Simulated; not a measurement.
# BH₄+ (singlet): correlated methods under varied settings at a displaced geometry (v2)

What do other methods and options give for BH₄+ (singlet) at this geometry, and how long do they take?

Program: an electronic-structure code, Gaussian basis. Level of theory: the settings change from run to run. These are calculated values, not measurements.

13 further runs of the same task are left out: 2 for a known fault of the program, 5 that didn't finish, 6 set aside as unsound or not needed.

### 1 The system

The geometry is a PBE0/def2-TZVP stationary point (not a proven minimum) with its atoms shifted at random (size 0.100 Å).

5 atoms, charge 1, spin multiplicity 1.

Atoms are counted from 1 here; the program's logs count them from 0.

Bond lengths: B1–H2 1.237 Å, B1–H3 1.234 Å, B1–H4 1.140 Å, B1–H5 1.340 Å. Angles: H2–B1–H3 89.8°, H2–B1–H4 92.3°, H2–B1–H5 167.6°, H3–B1–H4 174.9°, H3–B1–H5 88.5°, H4–B1–H5 88.5°.

Geometry (Å):

```xyz
5
BH4
B     0.0249    0.0131    0.0030
H    -0.1556    0.8829    0.8645
H    -0.0847   -0.8609    0.8676
H     0.0411    0.7838   -0.8365
H    -0.0677   -0.9467   -0.9281
```

### 2 CCSD(T) on RHF/cc-pVTZ

File in.yaml:

```yaml
crystal:
  periodic: [false, false, false]
  atoms:
    - {symbol: B, position_ang: [0.024887, 0.013137, 0.003030]}
    - {symbol: H, position_ang: [-0.155570, 0.882936, 0.864457]}
    - {symbol: H, position_ang: [-0.084690, -0.860880, 0.867615]}
    - {symbol: H, position_ang: [0.041064, 0.783784, -0.836513]}
    - {symbol: H, position_ang: [-0.067734, -0.946742, -0.928059]}
basis:
  gaussian: {orbitals: cc-pVTZ}
total_charge: 1
magnetization: {spin_polarized: false}
correlation: {method: ccsd_t, electrons: outside_noble_gas, diis_vectors: 1}
output: {forces: true}
```

On the command line:

```
$ dft run in.yaml --threads 1 --pin off --events-out ev --progress --plain --max-ram 2393MiB
```

Output:

```text
Functional definition: HF
  name "HF"
  cite "Fock, Z. Phys. 61, 126 (1930) doi:10.1007/BF01340294"
  parent pbe
  exchange = exact_x
  correlation = 0
468 factors; integrals over basis functions are off by at most 1.4e-3 eV
mean field evaluation 1: about -722.0563 eV, gradient 1.2e1 eV
mean field evaluation 2: about -722.0528 eV, gradient 1.2e1 eV
mean field evaluation 4: about -722.5406 eV, gradient 5.2e-1 eV
mean field evaluation 8: about -722.5416 eV, gradient 1.1e-4 eV
mean field -722.54159500 eV, -26.5529138598 hartree, gradient 6.5e-7 eV, S^2 0.000000; 0 other end points of the search recorded, 0 dependent functions left out
1 core orbitals not correlated: weight in the atoms' cores, before any rotation towards them, 1.000 or more for the frozen orbitals, at most 0.000 for the correlated occupied ones
reference -722.54159500 eV, -26.5529138598 hartree; 3, 3 occupied and 82, 82 virtual orbitals, 468 factors
second order -3.54888890 eV of doubles, -0.00000000 eV of singles
cycle   1  -4.00843008 eV  change   -4.6e-1 eV  update   5.0e-2
cycle   2  -4.20173761 eV  change   -1.9e-1 eV  update   1.9e-2
cycle   3  -4.20696961 eV  change   -5.2e-3 eV  update   4.4e-3
cycle   4  -4.20819900 eV  change   -1.2e-3 eV  update   1.6e-3
cycle   5  -4.20728985 eV  change    9.1e-4 eV  update   5.6e-4
cycle   6  -4.20731371 eV  change   -2.4e-5 eV  update   2.0e-4
cycle   7  -4.20720233 eV  change    1.1e-4 eV  update   9.8e-5
cycle   8  -4.20722603 eV  change   -2.4e-5 eV  update   4.3e-5
cycle   9  -4.20721835 eV  change    7.7e-6 eV  update   2.1e-5
cycle  10  -4.20722851 eV  change   -1.0e-5 eV  update   8.0e-6
cycle  11  -4.20722835 eV  change    1.6e-7 eV  update   3.8e-6
perturbative correction -0.11511197 eV, -0.0042302868 hartree
the calculation of the forces begins
mean field evaluation 16: about -722.5459 eV, gradient 7.0e-2 eV
Total energy: -726.86393531 eV, -26.7117569366 hartree
Atom 0 at     0.024887     0.013137     0.003030 Å, force    -0.662082    -2.386450     0.666892 eV/Å
Atom 1 at    -0.155570     0.882936     0.864457 Å, force     0.348830    -0.332113    -0.200753 eV/Å
Atom 2 at    -0.084690    -0.860880     0.867615 Å, force    -0.039451     0.283584    -0.468698 eV/Å
Atom 3 at     0.041064     0.783784    -0.836513 Å, force    -0.040283     1.160856    -1.406740 eV/Å
Atom 4 at    -0.067734    -0.946742    -0.928059 Å, force     0.392987     1.274124     1.409298 eV/Å
Dipole moment:     0.006441    -0.059900    -0.009929 e Å
```

Wall time 8.5 s (1 thread of AMD EPYC, shared host); peak memory 0.32 GiB.

From the report: correlation -4.3223 eV; T1 0.008; largest double amplitude 0.11.

### 3 CISD/x2c-TZVPPall

in.yaml: that of step 2 with these lines changed.

```diff
@@ -9,6 +9,5 @@
 basis:
-  gaussian: {orbitals: cc-pVTZ}
+  gaussian: {orbitals: x2c-TZVPPall}
 total_charge: 1
-magnetization: {spin_polarized: false}
-correlation: {method: ccsd_t, electrons: outside_noble_gas, diis_vectors: 1}
-output: {forces: true}
+correlation: {active_space: {ras: {orbitals: [4, 0, 83], electrons: 8, max_holes: 2, max_particles: 2}, fixed_orbitals: true}}
+accuracy: high
```

Launched as before.

Output:

```text
Functional definition: HF
  name "HF"
  cite "Fock, Z. Phys. 61, 126 (1930) doi:10.1007/BF01340294"
  parent pbe
  exchange = exact_x
  correlation = 0
1545 factors; integrals over basis functions are off by at most 3.3e-9 eV
mean field evaluation 1: about -722.2341 eV, gradient 1.2e1 eV
mean field evaluation 2: about -722.2338 eV, gradient 1.2e1 eV
mean field evaluation 4: about -722.7393 eV, gradient 5.3e-1 eV
mean field evaluation 8: about -722.7405 eV, gradient 1.9e-5 eV
mean field -722.74049297 eV, -26.5602232254 hartree, gradient 2.3e-8 eV, S^2 0.000000; 0 other end points of the search recorded, 0 dependent functions left out
reference -722.74049297 eV, -26.5602232254 hartree; 4, 4 occupied and 83, 83 virtual orbitals, 1545 factors
state -727.28140379 eV, -26.7270986203 hartree
Total energy: -727.28140379 eV, -26.7270986203 hartree
Relativity: scalar
```

It took 20 s on 1 thread of AMD EPYC, shared host; peak memory 0.59 GiB.

From the report: 151,725 determinants.

### 4 CCSDT(Q)/B on RHF/STO-3G

in.yaml: that of step 3 with these lines changed.

```diff
@@ -9,5 +9,7 @@
 basis:
-  gaussian: {orbitals: x2c-TZVPPall}
+  gaussian: {orbitals: STO-3G, point_charges: [{charge: 1.00, position_ang: [3.088, 0.350, -0.281]}]}
 total_charge: 1
-correlation: {active_space: {ras: {orbitals: [4, 0, 83], electrons: 8, max_holes: 2, max_particles: 2}, fixed_orbitals: true}}
-accuracy: high
+magnetization: {spin_polarized: false}
+correlation: {method: ccsdt_q_b, electrons: outside_noble_gas}
+scf: {lower_state_search: off}
+output: {forces: true}
```

Launched as before.

Output:

```text
Functional definition: HF
  name "HF"
  cite "Fock, Z. Phys. 61, 126 (1930) doi:10.1007/BF01340294"
  parent pbe
  exchange = exact_x
  correlation = 0
these checks for a lower state are left out or cut short: starts, cluster_reference, orbital_swaps, neighbouring_geometries, increment
125 factors; integrals over basis functions are off by at most 3.7e-8 eV
mean field evaluation 1: about -709.0518 eV, gradient 9.4e0 eV
mean field evaluation 2: about -709.0425 eV, gradient 9.3e0 eV
mean field evaluation 4: about -709.4201 eV, gradient 1.4e-1 eV
mean field evaluation 8: about -709.4201 eV, gradient 6.1e-5 eV
mean field -709.42008315 eV, -26.0707071935 hartree, gradient 2.1e-6 eV, S^2 0.000000; 0 other end points of the search recorded, 0 dependent functions left out
1 core orbitals not correlated: weight in the atoms' cores, before any rotation towards them, 1.000 or more for the frozen orbitals, at most 0.000 for the correlated occupied ones
reference -709.42008315 eV, -26.0707071935 hartree; 3, 3 occupied and 5, 5 virtual orbitals, 125 factors
second order -1.39729839 eV of doubles, -0.00000000 eV of singles
cycle   1  -1.79121263 eV  change   -3.9e-1 eV  update   5.6e-2
cycle   2  -2.03438237 eV  change   -2.4e-1 eV  update   2.5e-2
cycle   3  -2.04910237 eV  change   -1.5e-2 eV  update   5.1e-3
cycle   4  -2.04958885 eV  change   -4.9e-4 eV  update   1.1e-3
cycle   5  -2.04898480 eV  change    6.0e-4 eV  update   3.4e-4
cycle   6  -2.04914382 eV  change   -1.6e-4 eV  update   1.1e-4
cycle   7  -2.04918966 eV  change   -4.6e-5 eV  update   3.0e-5
cycle   8  -2.04916440 eV  change    2.5e-5 eV  update   8.0e-6
cycle   9  -2.04917019 eV  change   -5.8e-6 eV  update   3.0e-6
cycle  10  -2.04916817 eV  change    2.0e-6 eV  update   9.2e-7
cycle  11  -2.04916853 eV  change   -3.6e-7 eV  update   2.5e-7
perturbative correction -0.00114184 eV, -0.0000419619 hartree
the calculation of the forces begins
Total energy: -711.47039352 eV, -26.1460547099 hartree
Atom 0 at     0.024887     0.013137     0.003030 Å, force    -1.871221    -2.869401     0.590820 eV/Å
Atom 1 at    -0.155570     0.882936     0.864457 Å, force     0.260585     0.116931     0.395807 eV/Å
Atom 2 at    -0.084690    -0.860880     0.867615 Å, force    -0.087258    -0.217544     0.014268 eV/Å
Atom 3 at     0.041064     0.783784    -0.836513 Å, force     0.078262     1.873065    -2.141674 eV/Å
Atom 4 at    -0.067734    -0.946742    -0.928059 Å, force     0.328618     0.922264     1.259939 eV/Å
Dipole moment:    -0.064223    -0.098173     0.006286 e Å
Checks for a lower state left out: starts, cluster_reference, orbital_swaps, neighbouring_geometries, increment
```

Wall time 2.3 s (1 thread of AMD EPYC, shared host).

From the report: correlation -2.0503 eV; T1 0.009; largest double amplitude 0.14.

### 5 CASSCF(6,5)/6-31G

in.yaml: that of step 4 with these lines changed.

```diff
@@ -9,7 +9,5 @@
 basis:
-  gaussian: {orbitals: STO-3G, point_charges: [{charge: 1.00, position_ang: [3.088, 0.350, -0.281]}]}
+  gaussian: {orbitals: 6-31G}
 total_charge: 1
-magnetization: {spin_polarized: false}
-correlation: {method: ccsdt_q_b, electrons: outside_noble_gas}
-scf: {lower_state_search: off}
+correlation: {active_space: {window: {electrons: 6, orbitals: 5}}}
 output: {forces: true}
```

Same command.

Output:

```text
Functional definition: HF
  name "HF"
  cite "Fock, Z. Phys. 61, 126 (1930) doi:10.1007/BF01340294"
  parent pbe
  exchange = exact_x
  correlation = 0
254 factors; integrals over basis functions are off by at most 2.8e-4 eV
mean field evaluation 1: about -721.5832 eV, gradient 9.5e0 eV
mean field evaluation 2: about -721.5794 eV, gradient 9.4e0 eV
mean field evaluation 4: about -721.8979 eV, gradient 3.3e-1 eV
mean field evaluation 8: about -721.8984 eV, gradient 1.1e-6 eV
mean field -721.89842951 eV, -26.5292779642 hartree, gradient 2.7e-6 eV, S^2 0.000000; 0 other end points of the search recorded, 0 dependent functions left out
reference -721.89842951 eV, -26.5292779642 hartree; 4, 4 occupied and 13, 13 virtual orbitals, 254 factors
state -722.98867203 eV, -26.5693436376 hartree
the calculation of the forces begins
Total energy: -722.98867203 eV, -26.5693436376 hartree
Atom 0 at     0.024887     0.013137     0.003030 Å, force    -0.924215    -2.244681     0.636154 eV/Å
Atom 1 at    -0.155570     0.882936     0.864457 Å, force     0.450412    -0.356684    -0.305878 eV/Å
Atom 2 at    -0.084690    -0.860880     0.867615 Å, force     0.000647     0.224960    -0.241967 eV/Å
Atom 3 at     0.041064     0.783784    -0.836513 Å, force     0.008425     1.213251    -1.297024 eV/Å
Atom 4 at    -0.067734    -0.946742    -0.928059 Å, force     0.464731     1.163154     1.208715 eV/Å
Dipole moment:    -0.013061    -0.022931    -0.003125 e Å
```

It took 0.34 s on 1 thread of AMD EPYC, shared host.

From the report: 100 determinants; active occupations 2.00, 1.97, 1.95, 0.06, 0.02.

### 6 MRCISD+Q(relaxed)(2,6)/6-31G

in.yaml: that of step 5 with these lines changed.

```diff
@@ -11,3 +11,2 @@
 total_charge: 1
-correlation: {active_space: {window: {electrons: 6, orbitals: 5}}}
-output: {forces: true}
+correlation: {method: fic_mrcisd_q_relaxed, electrons: valence, active_space: {window: {electrons: 2, orbitals: 6}}}
```

The command is unchanged.

Output:

```text
Functional definition: HF
  name "HF"
  cite "Fock, Z. Phys. 61, 126 (1930) doi:10.1007/BF01340294"
  parent pbe
  exchange = exact_x
  correlation = 0
254 factors; integrals over basis functions are off by at most 2.8e-4 eV
mean field evaluation 1: about -721.5832 eV, gradient 9.5e0 eV
mean field evaluation 2: about -721.5794 eV, gradient 9.4e0 eV
mean field evaluation 4: about -721.8979 eV, gradient 3.3e-1 eV
mean field evaluation 8: about -721.8984 eV, gradient 1.1e-6 eV
mean field -721.89842951 eV, -26.5292779642 hartree, gradient 2.7e-6 eV, S^2 0.000000; 0 other end points of the search recorded, 0 dependent functions left out
reference -721.89842951 eV, -26.5292779642 hartree; 4, 4 occupied and 13, 13 virtual orbitals, 254 factors
state -722.59934147 eV, -26.5550360034 hartree
contracted CI cycle   1: correlation -0.00000000 eV, -0.0000000000 hartree, residual 9.48e0 eV
contracted CI cycle   2: correlation -1.56147409 eV, -0.0573831143 hartree, residual 2.53e0 eV
contracted CI cycle   3: correlation -1.68528620 eV, -0.0619331256 hartree, residual 1.17e0 eV
contracted CI cycle   4: correlation -1.70984829 eV, -0.0628357657 hartree, residual 5.76e-1 eV
contracted CI cycle   5: correlation -1.71660896 eV, -0.0630842158 hartree, residual 2.51e-1 eV
contracted CI cycle   6: correlation -1.71802352 eV, -0.0631362000 hartree, residual 9.87e-2 eV
contracted CI cycle   7: correlation -1.71821883 eV, -0.0631433773 hartree, residual 3.77e-2 eV
contracted CI cycle   8: correlation -1.71824333 eV, -0.0631442777 hartree, residual 1.46e-2 eV
contracted CI cycle   9: correlation -1.71824716 eV, -0.0631444186 hartree, residual 5.12e-3 eV
contracted CI cycle  10: correlation -1.71824767 eV, -0.0631444372 hartree, residual 1.76e-3 eV
contracted CI cycle  11: correlation -1.71824774 eV, -0.0631444398 hartree, residual 6.63e-4 eV
state -722.59934147 eV, -26.5550360034 hartree; corrected -724.38784720 eV, -26.6207623769 hartree
Total energy: -724.38784720 eV, -26.6207623769 hartree
```

Wall time 1.2 s (1 thread of AMD EPYC, shared host).

From the report: 36 determinants; active occupations 1.95, 0.05, 0.00, 0.00, 0.00, 0.00.

### 7 The runs in one table

Where basis and cores are those of an earlier RCCSDT(Q)/cc-pVTZ run (-726.8864 eV), and the state is the same kind, the miss against it is given.

| level | correlated | functions | energy (eV) | from RCCSDT(Q) (meV) | time |
| --- | --- | --- | --- | --- | --- |
| CCSD(T) on RHF/cc-pVTZ | outside noble gas | 86 | -726.8639 | 22.5 | 8.5 s |
| CISD/x2c-TZVPPall | all | 87 | -727.2814 |  | 20 s |
| CCSDT(Q)/B on RHF/STO-3G (beside a point charge) | outside noble gas | 9 | -711.4704 |  | 2.3 s |
| CASSCF(6,5)/6-31G |  | 17 | -722.9887 |  | 0.34 s |
| MRCISD+Q(relaxed)(2,6)/6-31G | valence | 17 | -724.3878 |  | 1.2 s |

### 8 Summary of results

```
quantity                      value
    runs                          5
quickest  CASSCF(6,5)/6-31G, 0.34 s
 slowest    CISD/x2c-TZVPPall, 20 s
```

What this shows: Total energies in different bases, with other cores or another treatment of relativity can't be set against each other. CISD/x2c-TZVPPall took 57 times as long as CASSCF(6,5)/6-31G; the jobs differ in more than the method.
